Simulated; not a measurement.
# CO (singlet): correlated methods under varied settings at distance O1–C2 = 1.356 Å

Aim: run CO (singlet) at one geometry under a spread of methods and options, and see what each costs and gives.

Computed with an electronic-structure code, Gaussian basis. Level: the settings change from run to run.

22 further runs of the same task are left out: 15 that didn't finish, 7 set aside as unsound or not needed.

### 1 The system

The geometry derives from a PBE0/def2-TZVP stationary point (not a proven minimum). One bond is set to the value named and the two fragments are kept rigid.

2 atoms, charge 0, spin multiplicity 1.

Atoms are counted from 1 here; the program's logs count them from 0.

Bond lengths: O1–C2 1.356 Å.

As a file:

```mol
CO
  3D, bonds by distance, orders not assigned

  2  1  0  0  0  0  0  0  0  0999 V2000
    0.0000    0.0000    0.0000 O   0  0
    0.0000    0.0000    1.3560 C   0  0
  1  2  8  0
M  END
```

### 2 MRCISD+Q(2,7)/6-31G

The input, in.yaml:

```yaml
crystal:
  periodic: [false, false, false]
  atoms:
    - {symbol: O, position_ang: [0.000000, 0.000000, 0.000000]}
    - {symbol: C, position_ang: [0.000000, 0.000000, 1.356000]}
basis:
  gaussian: {orbitals: 6-31G}
correlation: {method: fic_mrcisd_q, electrons: outside_noble_gas, active_space: {window: {electrons: 2, orbitals: 7}}}
```

Launch:

```
> dft run in.yaml --threads 1 --pin off --events-out ev --progress --plain --max-ram 2393MiB
```

Log, shortened:

```text
Functional definition: HF
  name "HF"
  cite "Fock, Z. Phys. 61, 126 (1930) doi:10.1007/BF01340294"
  parent pbe
[...]
202 factors; integrals over basis functions are off by at most 2.0e-4 eV
[...]
mean field -3063.75138459 eV, -112.5907866984 hartree, gradient 1.7e-6 eV, S^2 0.000000; 0 other end points of the search recorded, 0 dependent functions left out; unrestricted orbitals would lower it
reference -3063.75138459 eV, -112.5907866984 hartree; 7, 7 occupied and 11, 11 virtual orbitals, 202 factors
state -3064.81333352 eV, -112.6298126019 hartree
contracted CI cycle   1: correlation 0.00000000 eV, 0.0000000000 hartree, residual 1.96e1 eV
contracted CI cycle   2: correlation -4.46176944 eV, -0.1639670025 hartree, residual 5.03e0 eV
contracted CI cycle   3: correlation -4.97189652 eV, -0.1827138270 hartree, residual 2.07e0 eV
contracted CI cycle   4: correlation -5.06229289 eV, -0.1860358325 hartree, residual 8.86e-1 eV
contracted CI cycle   5: correlation -5.07858447 eV, -0.1866345369 hartree, residual 3.67e-1 eV
contracted CI cycle   6: correlation -5.08135651 eV, -0.1867364075 hartree, residual 1.35e-1 eV
contracted CI cycle   7: correlation -5.08173507 eV, -0.1867503192 hartree, residual 5.77e-2 eV
contracted CI cycle   8: correlation -5.08179287 eV, -0.1867524435 hartree, residual 2.15e-2 eV
contracted CI cycle   9: correlation -5.08180122 eV, -0.1867527502 hartree, residual 7.51e-3 eV
contracted CI cycle  10: correlation -5.08180210 eV, -0.1867527828 hartree, residual 2.56e-3 eV
[...]
state -3064.49738540 eV, -112.6182017225 hartree
contracted CI cycle   1: correlation 0.00000000 eV, 0.0000000000 hartree, residual 2.11e1 eV
contracted CI cycle   2: correlation -5.01978746 eV, -0.1844737865 hartree, residual 4.07e0 eV
contracted CI cycle   3: correlation -5.37077215 eV, -0.1973722361 hartree, residual 1.90e0 eV
contracted CI cycle   4: correlation -5.43418877 eV, -0.1997027539 hartree, residual 7.26e-1 eV
contracted CI cycle   5: correlation -5.44518543 eV, -0.2001068737 hartree, residual 2.73e-1 eV
contracted CI cycle   6: correlation -5.44651292 eV, -0.2001556579 hartree, residual 7.65e-2 eV
contracted CI cycle   7: correlation -5.44662238 eV, -0.2001596806 hartree, residual 2.54e-2 eV
contracted CI cycle   8: correlation -5.44663510 eV, -0.2001601480 hartree, residual 8.90e-3 eV
contracted CI cycle   9: correlation -5.44663653 eV, -0.2001602006 hartree, residual 2.54e-3 eV
contracted CI cycle  10: correlation -5.44663663 eV, -0.2001602043 hartree, residual 6.93e-4 eV
contracted CI cycle  11: correlation -5.44663664 eV, -0.2001602046 hartree, residual 1.94e-4 eV
state -3064.49738540 eV, -112.6182017225 hartree; corrected -3070.49153202 eV, -112.8384825478 hartree
state -3064.49738540 eV, -112.6182017225 hartree; corrected -3070.49153202 eV, -112.8384825478 hartree
the orbitals are reached from a further start. From the first start the search ends at -3064.81333352 eV, -112.6298126019 hartree
WARN: 2 active orbitals are nearly empty or full. The corrections depend on them more than the energy does, and are more stable in an active space without them
WARN: the results are in doubt because another end's mean lies 0.316 eV lower, and its corrected mean 0.078 eV higher
Total energy: -3070.49153202 eV, -112.8384825478 hartree
In doubt: another end's mean lies 0.316 eV lower, and its corrected mean 0.078 eV higher
```

Run time: 2 s. Hardware: 1 thread of Arm Neoverse V2, shared host.

From the report: 17 determinants; active occupations 1.95, 0.02, 0.02, 0.01, 0.00, 0.00, 0.00. The program marks this result as in doubt; its last lines say why.

### 3 MP2 on UHF/STO-3G

The input, in.yaml:

```yaml
crystal:
  periodic: [false, false, false]
  atoms:
    - {symbol: O, position_ang: [0.000000, 0.000000, 0.000000]}
    - {symbol: C, position_ang: [0.000000, 0.000000, 1.356000]}
basis:
  gaussian: {orbitals: STO-3G}
magnetization: {spin_polarized: true, initial_magnetization: 0}
correlation: {method: mp2, electrons: valence}
```

The command is unchanged.

Log, shortened:

```text
Functional definition: HF
  name "HF"
  cite "Fock, Z. Phys. 61, 126 (1930) doi:10.1007/BF01340294"
  parent pbe
[...]
134 factors; integrals over basis functions are off by at most 2.5e-5 eV
[...]
mean field -3024.66657995 eV, -111.1544466205 hartree, gradient 2.0e-6 eV, S^2 0.559953; 10 other end points of the search recorded, 0 dependent functions left out
2 core orbitals not correlated: weight in the atoms' cores, before any rotation towards them, 1.000 or more for the frozen orbitals, at most 0.000 for the correlated occupied ones
reference -3024.66657995 eV, -111.1544466205 hartree; 5, 5 occupied and 3, 3 virtual orbitals, 134 factors
second order -2.85058561 eV of doubles, -0.00000000 eV of singles
Total energy: -3027.51716556 eV, -111.2592037096 hartree
```

Run time: 0.12 s. Hardware: 1 thread of Arm Neoverse V2, shared host.

From the report: ⟨S²⟩ of the determinant 0.560 (pure singlet: 0.00). The determinant is far from a pure spin state, so its energy mixes those of several spin states (harmless only where they are near-degenerate, as at dissociation).

### 4 BCCD on RHF/pcseg-2

The input, in.yaml:

```yaml
crystal:
  periodic: [false, false, false]
  atoms:
    - {symbol: O, position_ang: [0.000000, 0.000000, 0.000000]}
    - {symbol: C, position_ang: [0.000000, 0.000000, 1.356000]}
basis:
  gaussian: {orbitals: pcseg-2}
magnetization: {spin_polarized: false}
correlation: {method: bccd, electrons: outside_noble_gas}
accuracy: high
output: {forces: true}
```

Launched as before.

Log, shortened:

```text
Functional definition: HF
  name "HF"
  cite "Fock, Z. Phys. 61, 126 (1930) doi:10.1007/BF01340294"
  parent pbe
[...]
878 factors; integrals over basis functions are off by at most 3.6e-9 eV
[...]
mean field -3066.09517388 eV, -112.6769193662 hartree, gradient 3.1e-8 eV, S^2 0.000000; 0 other end points of the search recorded, 0 dependent functions left out; unrestricted orbitals would lower it
2 core orbitals not correlated: weight in the atoms' cores, before any rotation towards them, 1.000 or more for the frozen orbitals, at most 0.000 for the correlated occupied ones
reference -3066.09517388 eV, -112.6769193662 hartree; 5, 5 occupied and 53, 53 virtual orbitals, 878 factors
second order -10.54928191 eV of doubles, -0.00000000 eV of singles
cycle   1  -9.30914914 eV  change     1.2e0 eV  update   1.8e-1
[...]
cycle  24  -10.23455354 eV  change   4.2e-10 eV  update  1.9e-10
[...]
Total energy: -3076.32972742 eV, -113.0530322715 hartree
Atom 0 at     0.000000     0.000000     0.000000 Å, force     0.000000     0.000000    13.812408 eV/Å
Atom 1 at     0.000000     0.000000     1.356000 Å, force    -0.000000    -0.000000   -13.812408 eV/Å
Dipole moment:    -0.000000    -0.000000     0.158289 e Å
```

It took 5.5 s on 1 thread of Arm Neoverse V2, shared host; peak memory 0.28 GiB.

From the report: correlation -10.2346 eV; largest double amplitude 0.08.

### 5 CCSD on RHF/6-31G

The input, in.yaml:

```yaml
crystal:
  periodic: [false, false, false]
  atoms:
    - {symbol: O, position_ang: [0.000000, 0.000000, 0.000000]}
    - {symbol: C, position_ang: [0.000000, 0.000000, 1.356000]}
basis:
  gaussian: {orbitals: 6-31G}
magnetization: {spin_polarized: false}
correlation: {method: ccsd, electrons: outside_noble_gas}
output: {forces: true}
```

The command is unchanged.

Log, shortened:

```text
Functional definition: HF
  name "HF"
  cite "Fock, Z. Phys. 61, 126 (1930) doi:10.1007/BF01340294"
  parent pbe
[...]
202 factors; integrals over basis functions are off by at most 2.0e-4 eV
[...]
mean field -3063.75138459 eV, -112.5907866984 hartree, gradient 1.7e-6 eV, S^2 0.000000; 0 other end points of the search recorded, 0 dependent functions left out; unrestricted orbitals would lower it
2 core orbitals not correlated: weight in the atoms' cores, before any rotation towards them, 1.000 or more for the frozen orbitals, at most 0.000 for the correlated occupied ones
reference -3063.75138459 eV, -112.5907866984 hartree; 5, 5 occupied and 11, 11 virtual orbitals, 202 factors
second order -6.91614104 eV of doubles, -0.00000000 eV of singles
cycle   1  -5.67904577 eV  change     1.2e0 eV  update   2.0e-1
[...]
cycle  11  -6.50025761 eV  change   -5.9e-7 eV  update   9.1e-7
WARN: the results are in doubt because among natural orbitals full CI differs from the method by -0.304 eV
[...]
Total energy: -3070.25164220 eV, -112.8296667596 hartree
Atom 0 at     0.000000     0.000000     0.000000 Å, force     0.000000    -0.000000    10.640040 eV/Å
Atom 1 at     0.000000     0.000000     1.356000 Å, force     0.000000    -0.000000   -10.640040 eV/Å
Dipole moment:    -0.000000     0.000000     0.161994 e Å
In doubt: among natural orbitals full CI differs from the method by -0.304 eV
```

Run time: 0.21 s. Hardware: 1 thread of Arm Neoverse V2, shared host.

From the report: correlation -6.5003 eV; T1 0.040; largest double amplitude 0.11. The program marks this result as in doubt; its last lines say why.

### 6 CCSDT on RHF/def2-SVPD

The input, in.yaml:

```yaml
crystal:
  periodic: [false, false, false]
  atoms:
    - {symbol: O, position_ang: [0.000000, 0.000000, 0.000000]}
    - {symbol: C, position_ang: [0.000000, 0.000000, 1.356000]}
basis:
  gaussian: {orbitals: def2-SVPD}
magnetization: {spin_polarized: false}
correlation: {method: ccsdt, electrons: outside_noble_gas, diis_vectors: 12}
output: {forces: true}
```

The command is unchanged.

Log, shortened:

```text
Functional definition: HF
  name "HF"
  cite "Fock, Z. Phys. 61, 126 (1930) doi:10.1007/BF01340294"
  parent pbe
[...]
682 factors; integrals over basis functions are off by at most 1.2e-7 eV
[...]
mean field -3062.65087716 eV, -112.5503437962 hartree, gradient 9.1e-7 eV, S^2 0.000000; 0 other end points of the search recorded, 0 dependent functions left out; unrestricted orbitals would lower it
2 core orbitals not correlated: weight in the atoms' cores, before any rotation towards them, 1.000 or more for the frozen orbitals, at most 0.000 for the correlated occupied ones
reference -3062.65087716 eV, -112.5503437962 hartree; 5, 5 occupied and 36, 36 virtual orbitals, 682 factors
second order -9.21355486 eV of doubles, -0.00000000 eV of singles
cycle   1  -8.30473954 eV  change    9.1e-1 eV  update   2.0e-1
[...]
cycle  15  -9.66858028 eV  change    9.5e-7 eV  update   4.0e-7
[...]
Total energy: -3072.31945743 eV, -112.9056575678 hartree
Atom 0 at     0.000000     0.000000     0.000000 Å, force     0.000000    -0.000000    12.112330 eV/Å
Atom 1 at     0.000000     0.000000     1.356000 Å, force     0.000000    -0.000000   -12.112330 eV/Å
Dipole moment:     0.000000     0.000000     0.115934 e Å
```

Wall time 17 s (1 thread of Arm Neoverse V2, shared host); peak memory 0.26 GiB.

From the report: correlation -9.6686 eV; T1 0.035; largest double amplitude 0.11.

### 7 All runs side by side

Where basis and cores are those of an earlier FCI/6-31G run (-3070.7367 eV), and the state is the same kind, the miss against it is given. † marks a result that the program doubts.

```csv
level,correlated,functions,energy (eV),from FCI (meV),time
"MRCISD+Q(2,7)/6-31G †",outside noble gas,18,-3070.4915,245.1,2 s
MP2 on UHF/STO-3G,valence,10,-3027.5172,,0.12 s
BCCD on RHF/pcseg-2,outside noble gas,60,-3076.3297,,5.5 s
CCSD on RHF/6-31G †,outside noble gas,18,-3070.2516,485.0,0.21 s
CCSDT on RHF/def2-SVPD,outside noble gas,43,-3072.3195,,17 s
```

### 8 What came out

| quantity | value |
| --- | --- |
| runs | 5 |
| quickest | MP2 on UHF/STO-3G, 0.12 s |
| slowest | CCSDT on RHF/def2-SVPD, 17 s |

In words: Total energies in different bases, with other cores or another treatment of relativity can't be set against each other. CCSDT on RHF/def2-SVPD took 138 times as long as MP2 on UHF/STO-3G; the jobs differ in more than the method. Among the correlated runs with a miss given, it spans +245 to +485 meV.
